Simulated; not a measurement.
# Computed properties of InSb

InSb:
```yaml
crystal:
  lattice:
    - [0.00000, 3.31767, 3.31767]
    - [3.31767, 0.00000, 3.31767]
    - [3.31767, 3.31767, 0.00000]
  atoms:
    - { symbol: In, position: [0.00000, 0.00000, 0.00000] }
    - { symbol: Sb, position: [0.75000, 0.75000, 0.75000] }
```

Space group F-43m (No. 216), zinc blende; conventional cell a = b = c = 6.6353 Å, α = β = γ = 90.00°.

Method: PBE (plane waves, PAW). Structure relaxed to zero pressure with the same functional. Other levels are named where they apply.

### Cell and energy

Volume per atom: 36.52 Å³
Density: 5.38 g/cm³
Formation energy from the elements (no fitted shifts): -0.13 eV/atom

### Electronic structure

Electronic character: no gap, with almost no states at the Fermi level (zero-gap or semimetallic)
Density of states at the Fermi level: 0.00 states/eV per atom (mean over ±0.08 eV)
Gap with spin–orbit coupling: none (metallic)

### Mechanics

Bulk modulus (Birch–Murnaghan fit): 36.7 GPa
Pressure derivative B′: 4.9

Measured values beside these (the calculation is for a static lattice, so differences also hold thermal and zero-point effects unless the basis says static lattice):

| quantity | measured | PBE | basis and source |
|---|---|---|---|
| gap (eV) | 0.26 | 0.00 (0.00 with spin–orbit coupling) | E0, Γ; static lattice; as given in arXiv:2302.06325 |
| a (Å) | 6.468 | 6.635 | static lattice; 0 K; static lattice: zero-point anharmonic expansion removed; as given in Daniel Mejia-Rodriguez, S. B. Trickey, Physical review. B. (2018), arXiv:1807.09216 |
| B₀ (GPa) | 46.1 | 36.7 | static lattice; 0 K; 0 K value with the zero-point phonon effect removed; as given in Daniel Mejia-Rodriguez, S. B. Trickey, Physical review. B. (2018), arXiv:1807.09216 |
| ΔH_f (eV/atom) | -0.16 | -0.13 | room temperature; 298 K; as given in Yubo Zhang, Daniil A. Kitchaev, Julia Yang et al., npj Computational Materials (2018), doi:10.1038/s41524-018-0065-z |

The cell was relaxed with PBE under the symmetry of its start. The references are the lowest solids computed at this level, not always the standard phases. Spin–orbit coupling is left out wherever it is not named.

Potentials: the earlier of the program's two PAW sets.
